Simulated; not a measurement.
Problem. CdTe (zinc blende, space group No. 216) is relaxed with DFT-r²SCAN with PAW potentials. What lattice parameters of the conventional cell result?

Solution. a = 6.558 Å.

Problem. Is it a metal or does it have a gap at this level?

Solution. A gap of 1.16 eV, direct.

Measured, for comparison: gap (eV) 1.63 [direct; static lattice; as given in Anna Miglio, Véronique Brousseau-Couture, Emile Godbout et al., npj Computational Materials (2020), arXiv:2011.12765] against 1.16; a (Å) 6.480 [room temperature; as given in M J Lucero, T M Henderson, G E Scuseria, Journal of Physics Condensed Matter (2012), arXiv:1111.4515] against 6.558. The calculation is for a static lattice.

Space group F-43m (zinc blende). Symmetry was held in the r²SCAN relaxation; of distortions, only those at the zone centre were tested. Spin–orbit coupling is left out of the calculation.

Potentials: the later of the program's two PAW sets.
